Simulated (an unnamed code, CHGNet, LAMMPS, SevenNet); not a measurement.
How well does each level of theory give the cohesive energy of fcc Ni?

Reference value: 4.48 eV/atom (measured, static lattice: zero-point vibration energy added; as tabulated in Mejia-Rodriguez and Trickey (2018), arXiv:1807.09216).

```csv
level (code),value (eV/atom),cell (Å³/atom)
MEAM library.meam-Ni (LAMMPS),4.45,10.90
CHGNet-r²SCAN,4.91,10.53
SevenNet-l3i5,5.28,10.83
LDA (unnamed code),…,10.03
PBE (unnamed code),…,10.89
PBEsol (unnamed code),…,10.38
r²SCAN (unnamed code),…,10.52
B3LYP (VWN-RPA form) (unnamed code),2.82,11.18
HSE06 (unnamed code),3.25,10.82
PBE0 (unnamed code),3.22,10.82
r²SCAN0 (unnamed code),2.87,10.68
r²SCANh (unnamed code),3.96,10.52
```

Q: Fill in the missing entries.

A: 
- LDA (unnamed code), value (eV/atom): 6.09
- PBE (unnamed code), value (eV/atom): 4.76
- PBEsol (unnamed code), value (eV/atom): 5.47
- r²SCAN (unnamed code), value (eV/atom): 4.65

Errors against the reference: MEAM library.meam-Ni -0.03 eV/atom, CHGNet-r²SCAN +0.43 eV/atom, SevenNet-l3i5 +0.80 eV/atom, LDA +1.61 eV/atom, PBE +0.28 eV/atom, PBEsol +0.99 eV/atom, r²SCAN +0.17 eV/atom, B3LYP (VWN-RPA form) -1.66 eV/atom, HSE06 -1.23 eV/atom, PBE0 -1.26 eV/atom, r²SCAN0 -1.61 eV/atom, r²SCANh -0.52 eV/atom.

Leaving aside CHGNet-r²SCAN (doubt noted below), SevenNet-l3i5 (doubt noted below), B3LYP (VWN-RPA form) (doubt noted below), HSE06 (doubt noted below), PBE0 (doubt noted below), r²SCAN0 (doubt noted below), r²SCANh (doubt noted below): Of the ranked levels MEAM library.meam-Ni (-0.03 eV/atom) comes nearest. Among them LDA (+1.61 eV/atom) misses by most. Of the ranked levels only MEAM library.meam-Ni lands within 0.1 eV/atom.

Free atoms are spin-polarised, in the lowest state found; at levels without +SOC their spin–orbit coupling is left out. Spin-polarised runs: LDA (parallel moments), PBE (parallel moments), PBEsol (parallel moments), r²SCAN (parallel moments), B3LYP (VWN-RPA form) (parallel moments), HSE06 (parallel moments), PBE0 (parallel moments), r²SCAN0 (parallel moments), r²SCANh (parallel moments). CHGNet-r²SCAN, SevenNet-l3i5: free atoms can lie outside what these potentials were trained on. B3LYP (VWN-RPA form), HSE06, PBE0, r²SCAN0, r²SCANh: the free atom's electronic state is in doubt. Each level is taken at its own relaxed cell. Cutoffs and k meshes differ between the levels. The unnamed code's density-functional and Hartree–Fock values are scalar-relativistic unless marked +SOC, with PAW data made under PBE.

Empirical potentials (MEAM library.meam-Ni) are fitted to chosen data: where that held the value shown, agreement is built in, and what lay outside the fit can be far off. Machine-learned potentials (CHGNet-r²SCAN, SevenNet-l3i5) are trained on DFT data: a solid inside that data is no test of them.

Differences are worked out from the printed values.
